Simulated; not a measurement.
# SiNHO+ (quartet): one geometry, many settings

What do other methods and options give for SiNHO+ (quartet) at this geometry, and how long do they take?

Method: the settings change from run to run; program: unnamed code, Gaussian basis.

31 further runs of the same task are left out: 4 for a known fault of the program, 8 that didn't finish, 19 set aside as unsound or not needed. Runs told in other sessions of the task aren't counted.

## (1) The system

The geometry is a PBE0/def2-TZVP stationary point (not a proven minimum) of the parent state, kept for this charge and spin.

4 atoms, charge 1, spin multiplicity 4.

Atoms are counted from 1 here; the program's logs count them from 0.

Bond lengths: O1–N2 1.191 Å, N2–Si3 1.782 Å, Si3–H4 1.519 Å. Angles: O1–N2–Si3 136.4°, N2–Si3–H4 90.8°.

## (2) CCSD/cc-pVDZ

in.yaml reads:

```yaml
crystal:
  periodic: [false, false, false]
  atoms:
    - {symbol: O, position_ang: [0.000000, -0.144299, 1.624079]}
    - {symbol: N, position_ang: [0.000000, 0.380867, 0.555568]}
    - {symbol: Si, position_ang: [0.000000, -0.153981, -1.144069]}
    - {symbol: H, position_ang: [0.000000, 1.288393, -1.621334]}
basis:
  gaussian: {orbitals: cc-pVDZ}
total_charge: 1
magnetization: {spin_polarized: true, initial_magnetization: 3}
hamiltonian: {xc: {name: PBE}}
correlation: {method: ccsd, electrons: all}
```

The run is started by

```console
> dft run in.yaml --threads 1 --pin off --events-out ev --progress --plain --max-ram 2393MiB
```

Log:

```text
Functional definition: PBE
  name "PBE"
  cite "Perdew, Burke & Ernzerhof, Phys. Rev. Lett. 77, 3865 (1996) doi:10.1103/PhysRevLett.77.3865"
  parent pbe
  parameter kappa = 0.804
  parameter beta = 0.06672455060314922
  exchange = pbe_x(kappa = kappa, mu = beta*pi^2/3)
  correlation = pbe_c(beta = beta)
494 factors; integrals over basis functions are off by at most 1.0e-3 eV
mean field evaluation 1: about -11396.6041 eV, gradient 5.0e1 eV
mean field evaluation 2: about -11396.5930 eV, gradient 5.0e1 eV
mean field evaluation 4: about -11406.8589 eV, gradient 2.8e1 eV
mean field evaluation 8: about -11410.3419 eV, gradient 4.3e-1 eV
mean field evaluation 16: about -11410.3404 eV, gradient 7.2e-5 eV
mean field evaluation 32: about -11370.9923 eV, gradient 2.9e1 eV
mean field -11410.34035597 eV, -419.3222738753 hartree, gradient 1.9e-6 eV, S^2 3.755126; 1 other end points of the search recorded, 0 dependent functions left out
reference -11383.94263742 eV, -418.3521756116 hartree; 16, 13 occupied and 35, 38 virtual orbitals, 494 factors
second order -11.96234368 eV of doubles, -0.70813398 eV of singles
cycle   1  -11.58876026 eV  change     1.1e0 eV  update   1.3e-1
cycle   2  -12.10870831 eV  change   -5.2e-1 eV  update   5.9e-2
cycle   3  -12.23050504 eV  change   -1.2e-1 eV  update   1.6e-2
cycle   4  -12.23763670 eV  change   -7.1e-3 eV  update   6.8e-3
cycle   5  -12.23752667 eV  change    1.1e-4 eV  update   3.6e-3
cycle   6  -12.23736760 eV  change    1.6e-4 eV  update   2.0e-3
cycle   7  -12.23660923 eV  change    7.6e-4 eV  update   1.1e-3
cycle   8  -12.23682145 eV  change   -2.1e-4 eV  update   4.7e-4
cycle   9  -12.23682560 eV  change   -4.1e-6 eV  update   2.1e-4
cycle  10  -12.23672822 eV  change    9.7e-5 eV  update   7.7e-5
cycle  11  -12.23673160 eV  change   -3.4e-6 eV  update   3.6e-5
Total energy: -11396.17936902 eV, -418.8018672036 hartree
```

It took 3.9 s on 1 thread of Arm Neoverse V2, shared host.

From the report: ⟨S²⟩ of the determinant 3.755 (pure quartet: 3.75); correlation -12.2367 eV; T1 0.014; largest double amplitude 0.07. The orbitals are Kohn-Sham ones, so correlation energy and T1 don't compare with those on Hartree-Fock orbitals.

## (3) CCSD on UHF/cc-pVDZ

Changes to in.yaml since step 2:

```diff
@@ -11,3 +11,3 @@
 magnetization: {spin_polarized: true, initial_magnetization: 3}
-hamiltonian: {xc: {name: PBE}}
-correlation: {method: ccsd, electrons: all}
+correlation: {method: ccsd, electrons: outside_noble_gas, diis_vectors: 1}
+scf: {lower_state_search: light}
```

Same command.

Log, cut to the lines that bear on the results:

```text
Functional definition: HF
  name "HF"
  cite "Fock, Z. Phys. 61, 126 (1930) doi:10.1007/BF01340294"
  parent pbe
[...]
494 factors; integrals over basis functions are off by at most 1.0e-3 eV
[...]
mean field -11384.98652582 eV, -418.3905378029 hartree, gradient 3.0e-6 eV, S^2 3.809600; 12 other end points of the search recorded, 0 dependent functions left out
determinant -11384.98652582 eV, -418.3905378029 hartree, with singles and doubles -11395.97194299 eV, -418.7942444376 hartree
determinant -11383.20495726 eV, -418.3250663659 hartree, with singles and doubles -11394.06361339 eV, -418.7241146183 hartree
determinant -11382.82507185 eV, -418.3111058345 hartree, with singles and doubles -11394.07137419 eV, -418.7243998224 hartree
determinant -11382.04725754 eV, -418.2825216858 hartree, with singles and doubles -11391.64500704 eV, -418.6352324744 hartree
determinant -11379.91323971 eV, -418.2040979771 hartree, with singles and doubles -11389.25226527 eV, -418.5473008361 hartree
7 core orbitals not correlated: weight in the atoms' cores, before any rotation towards them, 1.000 or more for the frozen orbitals, at most 0.000 for the correlated occupied ones
reference -11384.98652582 eV, -418.3905378029 hartree; 9, 6 occupied and 35, 38 virtual orbitals, 494 factors
second order -10.34080960 eV of doubles, -0.00000000 eV of singles
cycle   1  -10.98621144 eV  change   -7.9e-4 eV  update   4.6e-3
[...]
cycle  19  -10.99316597 eV  change   -5.5e-6 eV  update   5.3e-6
Total energy: -11395.97969179 eV, -418.7945292007 hartree
```

It took 7 s on 1 thread of Arm Neoverse V2, shared host.

From the report: ⟨S²⟩ of the determinant 3.810 (pure quartet: 3.75); correlation -10.9932 eV; T1 0.038; largest double amplitude 0.07.

## (4) BCCD(T)/cc-pVDZ

Changes to in.yaml since step 3:

```diff
@@ -11,3 +11,4 @@
 magnetization: {spin_polarized: true, initial_magnetization: 3}
-correlation: {method: ccsd, electrons: outside_noble_gas, diis_vectors: 1}
-scf: {lower_state_search: light}
+hamiltonian: {xc: {name: PBE}}
+correlation: {method: bccd_t, electrons: outside_noble_gas}
+output: {forces: true}
```

Same command.

Log, cut to the lines that bear on the results:

```text
Functional definition: PBE
  name "PBE"
  cite "Perdew, Burke & Ernzerhof, Phys. Rev. Lett. 77, 3865 (1996) doi:10.1103/PhysRevLett.77.3865"
  parent pbe
[...]
494 factors; integrals over basis functions are off by at most 1.0e-3 eV
[...]
mean field -11410.34035597 eV, -419.3222738753 hartree, gradient 1.9e-6 eV, S^2 3.755126; 1 other end points of the search recorded, 0 dependent functions left out
7 core orbitals not correlated: weight in the atoms' cores, before any rotation towards them, 1.000 or more for the frozen orbitals, at most 0.000 for the correlated occupied ones
reference -11383.94263742 eV, -418.3521756116 hartree; 9, 6 occupied and 35, 38 virtual orbitals, 494 factors
second order -11.64033499 eV of doubles, -0.60840742 eV of singles
cycle   1  -11.27246586 eV  change    9.7e-1 eV  update   1.3e-1
[...]
cycle  16  -11.88109205 eV  change    3.7e-6 eV  update   1.9e-6
perturbative correction -0.47451047 eV, -0.0174379382 hartree
[...]
Total energy: -11396.29823994 eV, -418.8062356294 hartree
Atom 0 at     0.000000    -0.144299     1.624079 Å, force     0.000000    -0.088743    -0.142400 eV/Å
Atom 1 at     0.000000     0.380867     0.555568 Å, force     0.000000    -0.226423     1.043549 eV/Å
Atom 2 at     0.000000    -0.153981    -1.144069 Å, force    -0.000000     0.650521    -0.188990 eV/Å
Atom 3 at     0.000000     1.288393    -1.621334 Å, force    -0.000000    -0.335356    -0.712159 eV/Å
Dipole moment:    -0.000000    -0.129418    -0.726236 e Å
```

It took 13 s on 1 thread of Arm Neoverse V2, shared host.

From the report: ⟨S²⟩ of the determinant 3.755 (pure quartet: 3.75); correlation -12.3556 eV; largest double amplitude 0.07.

## (5) HF (ROHF)/cc-pVDZ

Changes to in.yaml since step 4:

```diff
@@ -10,5 +10,4 @@
 total_charge: 1
-magnetization: {spin_polarized: true, initial_magnetization: 3}
-hamiltonian: {xc: {name: PBE}}
-correlation: {method: bccd_t, electrons: outside_noble_gas}
-output: {forces: true}
+magnetization: {spin_polarized: false, initial_magnetization: 3}
+hamiltonian: {xc: hf}
+output: {forces: true, orbitals: {seedname: orbitals}}
```

The command is unchanged.

Log, cut to the lines that bear on the results:

```text
Functional definition: HF
  name "HF"
  cite "Fock, Z. Phys. 61, 126 (1930) doi:10.1007/BF01340294"
  parent pbe
[...]
494 factors; integrals over basis functions are off by at most 1.0e-3 eV
[...]
mean field -11384.50609021 eV, -418.3728821199 hartree, gradient 7.8e-5 eV, S^2 3.750000; 2 other end points of the search recorded, 0 dependent functions left out
[...]
reference -11384.50609021 eV, -418.3728821199 hartree; 16, 13 occupied and 35, 38 virtual orbitals, 494 factors
Total energy: -11384.50609021 eV, -418.3728821199 hartree
Atom 0 at     0.000000    -0.144299     1.624079 Å, force    -0.000000     0.818520    -2.424417 eV/Å
Atom 1 at     0.000000     0.380867     0.555568 Å, force     0.000000    -1.808947     1.525551 eV/Å
Atom 2 at     0.000000    -0.153981    -1.144069 Å, force     0.000000     2.004064     1.673607 eV/Å
Atom 3 at     0.000000     1.288393    -1.621334 Å, force    -0.000000    -1.013637    -0.774740 eV/Å
Dipole moment:     0.000000    -0.243973    -1.047713 e Å
```

Run time: 1.1 s. Hardware: 1 thread of Arm Neoverse V2, shared host.

## (6) MP2 on UHF/cc-pVDZ

Changes to in.yaml since step 5:

```diff
@@ -10,4 +10,4 @@
 total_charge: 1
-magnetization: {spin_polarized: false, initial_magnetization: 3}
-hamiltonian: {xc: hf}
-output: {forces: true, orbitals: {seedname: orbitals}}
+magnetization: {spin_polarized: true, initial_magnetization: 3}
+correlation: {method: mp2, electrons: all}
+output: {forces: true}
```

Launched as before.

Log, cut to the lines that bear on the results:

```text
Functional definition: HF
  name "HF"
  cite "Fock, Z. Phys. 61, 126 (1930) doi:10.1007/BF01340294"
  parent pbe
[...]
494 factors; integrals over basis functions are off by at most 1.0e-3 eV
[...]
mean field -11384.98652582 eV, -418.3905378029 hartree, gradient 3.0e-6 eV, S^2 3.809600; 9 other end points of the search recorded, 0 dependent functions left out
reference -11384.98652582 eV, -418.3905378029 hartree; 16, 13 occupied and 35, 38 virtual orbitals, 494 factors
second order -10.63668128 eV of doubles, -0.00000000 eV of singles
[...]
Total energy: -11395.62320711 eV, -418.7814286303 hartree
Atom 0 at     0.000000    -0.144299     1.624079 Å, force    -0.000000     0.356497    -0.824414 eV/Å
Atom 1 at     0.000000     0.380867     0.555568 Å, force     0.000000    -0.809213     1.705712 eV/Å
Atom 2 at     0.000000    -0.153981    -1.144069 Å, force     0.000000     1.145336    -0.214144 eV/Å
Atom 3 at     0.000000     1.288393    -1.621334 Å, force    -0.000000    -0.692620    -0.667154 eV/Å
Dipole moment:    -0.000000    -0.123101    -0.776402 e Å
```

Run time: 2.4 s. Hardware: 1 thread of Arm Neoverse V2, shared host.

From the report: ⟨S²⟩ of the determinant 3.810 (pure quartet: 3.75).

## (7) BCCD on ROHF/cc-pVDZ

Changes to in.yaml since step 6:

```diff
@@ -10,4 +10,3 @@
 total_charge: 1
-magnetization: {spin_polarized: true, initial_magnetization: 3}
-correlation: {method: mp2, electrons: all}
-output: {forces: true}
+magnetization: {spin_polarized: false, initial_magnetization: 3}
+correlation: {method: bccd, electrons: outside_noble_gas}
```

Same command.

Log, cut to the lines that bear on the results:

```text
Functional definition: HF
  name "HF"
  cite "Fock, Z. Phys. 61, 126 (1930) doi:10.1007/BF01340294"
  parent pbe
[...]
494 factors; integrals over basis functions are off by at most 1.0e-3 eV
[...]
mean field -11384.50609021 eV, -418.3728821199 hartree, gradient 2.9e-6 eV, S^2 3.750000; 9 other end points of the search recorded, 0 dependent functions left out
[...]
determinant -11384.50609021 eV, -418.3728821199 hartree, with singles and doubles -11395.94697028 eV, -418.7933267073 hartree
determinant -11382.59360502 eV, -418.3025995856 hartree, with singles and doubles -11394.06496930 eV, -418.7241644472 hartree
determinant -11381.60859761 eV, -418.2664012306 hartree, with singles and doubles -11391.63474580 eV, -418.6348553806 hartree
7 core orbitals not correlated: weight in the atoms' cores, before any rotation towards them, 1.000 or more for the frozen orbitals, at most 0.000 for the correlated occupied ones
reference -11384.50609021 eV, -418.3728821199 hartree; 9, 6 occupied and 35, 38 virtual orbitals, 494 factors
second order -10.71733863 eV of doubles, -0.25220291 eV of singles
cycle   1  -11.39516728 eV  change    4.6e-2 eV  update   2.8e-2
[...]
cycle  13  -11.42301277 eV  change    4.7e-6 eV  update   7.3e-6
Total energy: -11395.92910298 eV, -418.7926700964 hartree
```

Wall time 6.5 s (1 thread of Arm Neoverse V2, shared host).

From the report: correlation -11.4230 eV; largest double amplitude 0.07.

## (8) HF (ROHF)/STO-3G

Changes to in.yaml since step 7:

```diff
@@ -8,5 +8,7 @@
 basis:
-  gaussian: {orbitals: cc-pVDZ}
+  gaussian: {orbitals: STO-3G}
 total_charge: 1
 magnetization: {spin_polarized: false, initial_magnetization: 3}
-correlation: {method: bccd, electrons: outside_noble_gas}
+hamiltonian: {xc: hf}
+scf: {lower_state_search: off}
+output: {forces: true, orbitals: {seedname: orbitals}}
```

Launched as before.

Log, cut to the lines that bear on the results:

```text
Functional definition: HF
  name "HF"
  cite "Fock, Z. Phys. 61, 126 (1930) doi:10.1007/BF01340294"
  parent pbe
[...]
249 factors; integrals over basis functions are off by at most 3.0e-5 eV
[...]
mean field -11249.68495711 eV, -413.4182968634 hartree, gradient 1.9e-6 eV, S^2 3.750000; 0 other end points of the search recorded, 0 dependent functions left out
[...]
reference -11249.68495711 eV, -413.4182968634 hartree; 16, 13 occupied and 4, 7 virtual orbitals, 249 factors
Total energy: -11249.68495711 eV, -413.4182968634 hartree
Atom 0 at     0.000000    -0.144299     1.624079 Å, force    -0.000000    -2.786523     4.988369 eV/Å
Atom 1 at     0.000000     0.380867     0.555568 Å, force     0.000000     1.544500    -6.506505 eV/Å
Atom 2 at     0.000000    -0.153981    -1.144069 Å, force    -0.000000     3.143344     2.037621 eV/Å
Atom 3 at     0.000000     1.288393    -1.621334 Å, force    -0.000000    -1.901320    -0.519486 eV/Å
Dipole moment:    -0.000000    -0.337330    -0.885487 e Å
Checks for a lower state left out: stability, starts, cluster_reference, orbital_swaps, neighbouring_geometries, increment
```

Wall time 0.15 s (1 thread of Arm Neoverse V2, shared host).

## (9) CCSD(T) on UHF/cc-pVDZ

in.yaml reads:

```yaml
crystal:
  periodic: [false, false, false]
  atoms:
    - {symbol: O, position_ang: [0.000000, -0.144299, 1.624079]}
    - {symbol: N, position_ang: [0.000000, 0.380867, 0.555568]}
    - {symbol: Si, position_ang: [0.000000, -0.153981, -1.144069]}
    - {symbol: H, position_ang: [0.000000, 1.288393, -1.621334]}
basis:
  gaussian: {orbitals: cc-pVDZ}
total_charge: 1
magnetization: {spin_polarized: true, initial_magnetization: 3}
correlation: {method: ccsd_t, electrons: valence}
output: {forces: true}
```

Launched as before.

Log, cut to the lines that bear on the results:

```text
Functional definition: HF
  name "HF"
  cite "Fock, Z. Phys. 61, 126 (1930) doi:10.1007/BF01340294"
  parent pbe
[...]
494 factors; integrals over basis functions are off by at most 1.0e-3 eV
[...]
mean field -11384.98652582 eV, -418.3905378029 hartree, gradient 3.0e-6 eV, S^2 3.809600; 12 other end points of the search recorded, 0 dependent functions left out
determinant -11384.98652582 eV, -418.3905378029 hartree, with singles and doubles -11395.97194299 eV, -418.7942444376 hartree
determinant -11383.20495726 eV, -418.3250663659 hartree, with singles and doubles -11394.06361339 eV, -418.7241146183 hartree
determinant -11382.82507185 eV, -418.3111058345 hartree, with singles and doubles -11394.07137419 eV, -418.7243998224 hartree
determinant -11382.04725754 eV, -418.2825216858 hartree, with singles and doubles -11391.64500704 eV, -418.6352324744 hartree
[...]
7 core orbitals not correlated: weight in the atoms' cores, before any rotation towards them, 1.000 or more for the frozen orbitals, at most 0.000 for the correlated occupied ones
reference -11384.98652582 eV, -418.3905378029 hartree; 9, 6 occupied and 35, 38 virtual orbitals, 494 factors
second order -10.34080960 eV of doubles, -0.00000000 eV of singles
cycle   1  -10.98621147 eV  change   -7.9e-4 eV  update   4.6e-3
[...]
cycle  13  -10.99317689 eV  change    1.2e-6 eV  update   4.1e-7
perturbative correction -0.42414643 eV, -0.0155870939 hartree
[...]
Total energy: -11396.40384915 eV, -418.8101166961 hartree
Atom 0 at     0.000000    -0.144299     1.624079 Å, force     0.000000    -0.098266    -0.127262 eV/Å
Atom 1 at     0.000000     0.380867     0.555568 Å, force     0.000000    -0.220873     1.010447 eV/Å
Atom 2 at     0.000000    -0.153981    -1.144069 Å, force     0.000000     0.662513    -0.174115 eV/Å
Atom 3 at     0.000000     1.288393    -1.621334 Å, force    -0.000000    -0.343373    -0.709070 eV/Å
Dipole moment:     0.000000    -0.129250    -0.729423 e Å
```

It took 13 s on 1 thread of Arm Neoverse V2, shared host.

From the report: ⟨S²⟩ of the determinant 3.810 (pure quartet: 3.75); correlation -11.4173 eV; T1 0.038; largest double amplitude 0.07.

## (10) CCSDT(Q)/B/6-31G

Changes to in.yaml since step 9:

```diff
@@ -8,6 +8,7 @@
 basis:
-  gaussian: {orbitals: cc-pVDZ}
+  gaussian: {orbitals: 6-31G}
 total_charge: 1
-magnetization: {spin_polarized: true, initial_magnetization: 3}
-correlation: {method: ccsd_t, electrons: valence}
-output: {forces: true}
+magnetization: {spin_polarized: false, initial_magnetization: 3}
+hamiltonian: {xc: {name: PBE}}
+correlation: {method: ccsdt_q_b, electrons: outside_noble_gas}
+accuracy: high
```

The command is unchanged.

Log, cut to the lines that bear on the results:

```text
Functional definition: PBE
  name "PBE"
  cite "Perdew, Burke & Ernzerhof, Phys. Rev. Lett. 77, 3865 (1996) doi:10.1103/PhysRevLett.77.3865"
  parent pbe
[...]
728 factors; integrals over basis functions are off by at most 3.5e-9 eV
[...]
mean field -11407.48715326 eV, -419.2174206096 hartree, gradient 2.0e-8 eV, S^2 3.750000; 3 other end points of the search recorded, 0 dependent functions left out
[...]
7 core orbitals not correlated: weight in the atoms' cores, before any rotation towards them, 1.000 or more for the frozen orbitals, at most 0.000 for the correlated occupied ones
reference -11380.27071777 eV, -418.2172350535 hartree; 9, 6 occupied and 17, 20 virtual orbitals, 728 factors
second order -8.33058043 eV of doubles, -0.66331718 eV of singles
cycle   1  -7.83896019 eV  change     1.0e0 eV  update   1.4e-1
[...]
cycle  31  -8.76204833 eV  change  -6.1e-10 eV  update  8.0e-10
perturbative correction -0.07375473 eV, -0.0027104362 hartree
WARN: these amplitudes may be one of several solutions (largest doubles amplitude 0.08, level shift 0.49 eV)
Total energy: -11389.10652082 eV, -418.5419448265 hartree
```

Wall time 23 s (1 thread of Arm Neoverse V2, shared host); peak memory 0.37 GiB.

From the report: correlation -8.8358 eV; T1 0.023; largest double amplitude 0.08. The orbitals are Kohn-Sham ones, so correlation energy and T1 don't compare with those on Hartree-Fock orbitals. The report flags that the cluster equations may have other roots.

## (11) All runs side by side

 † marks a result that the program doubts.

```csv
level,correlated,functions,energy (eV),time
CCSD/cc-pVDZ (on PBE orbitals),all,51,-11396.1794,3.9 s
CCSD on UHF/cc-pVDZ,outside noble gas,51,-11395.9797,7 s
BCCD(T)/cc-pVDZ (on PBE orbitals),outside noble gas,51,-11396.2982,13 s
HF (ROHF)/cc-pVDZ,,51,-11384.5061,1.1 s
MP2 on UHF/cc-pVDZ,all,51,-11395.6232,2.4 s
BCCD on ROHF/cc-pVDZ,outside noble gas,51,-11395.9291,6.5 s
HF (ROHF)/STO-3G,,20,-11249.6850,0.15 s
CCSD(T) on UHF/cc-pVDZ,valence,51,-11396.4038,13 s
CCSDT(Q)/B/6-31G (on PBE orbitals) †,outside noble gas,33,-11389.1065,23 s
```

## (12) Summary of results

| quantity | value |
| --- | --- |
| runs | 9 |
| quickest | HF (ROHF)/STO-3G, 0.15 s |
| slowest | CCSDT(Q)/B/6-31G (on PBE orbitals) †, 23 s |

In words: Total energies in different bases, with other cores or another treatment of relativity can't be set against each other. CCSDT(Q)/B/6-31G (on PBE orbitals) † took 150 times as long as HF (ROHF)/STO-3G; the jobs differ in more than the method.
